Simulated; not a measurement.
Computed properties of TiCo

TiCo:
```xyz
2
Lattice="2.9856 0.0000 0.0000 0.0000 2.9856 0.0000 0.0000 0.0000 2.9856" Properties=species:S:1:pos:R:3 pbc="T T T"
Ti     0.0000     0.0000     0.0000
Co     1.4928     1.4928     1.4928
```
The run is spin-polarised; directions of the spins, atom by atom: 0 ↑.

Space group Pm-3m (No. 221), CsCl type; conventional cell a = b = c = 2.9856 Å, α = β = γ = 90.00°.

Method: PBE in a plane-wave PAW code. Structure relaxed to zero pressure with the same functional. Other levels are named where they apply.

Cell and energy:

```yaml
volume_per_atom: 13.31 Å³
density: 6.66 g/cm³
Formation energy from the elements (no fitted shifts): -38 kJ/mol of atoms
```

Electronic structure:

```yaml
electronic_character: metallic (no gap)
Density of states at the Fermi level: 0.77 states/eV per atom (mean over ±0.08 eV)
```

Magnetism:

```yaml
magnetic_order: ferromagnetic
net_moment: 0.44 μB per atom
```

Mechanics:

```yaml
Bulk modulus (Birch–Murnaghan fit): 163 GPa
Pressure derivative B′: 3.9
Elastic constants (relaxed ions, GPa): C11 = 244, C12 = 123, C44 = 66.0
mechanical_stability: stable (all eigenvalues of C positive)
hill_bulk_and_shear_moduli: 163 and 63.7 GPa
Young's modulus: 169 GPa
Poisson's ratio: 0.33
debye_temperature_from_the_elastic_constants: 435 K
```

Charges:

```yaml
bader_charges: Ti +1.19, Co -1.19 e
```

Measured values beside these (the calculation is for a static lattice, so differences also hold thermal and zero-point effects unless the basis says static lattice):

```tsv
quantity	measured	PBE	basis and source
a (Å)	2.995	2.986	room temperature; as given in arXiv:1910.09660
B₀ (GPa)	154	163	room temperature; as given in arXiv:1910.09660
ΔH_f (eV/atom)	-0.43	-0.40	room temperature; 298 K; as given in Amanda Wang, Ryan Kingsbury, Matthew McDermott et al., Scientific Reports (2021), doi:10.1038/s41598-021-94550-5
```

Symmetry was held in the PBE relaxation. Spin order of the final state: ferromagnetic, chosen from 3 collinear starts compared on coarse meshes (ties went to the first, and starts can fall back to one state), not a proven ground state. As this level gives no gap, shear constants depend on the k-mesh and smearing (Fermi–Dirac, 0.1 eV here). The references are the lowest solids computed at this level, not always the standard phases.

Potentials: the later of the program's two PAW sets.
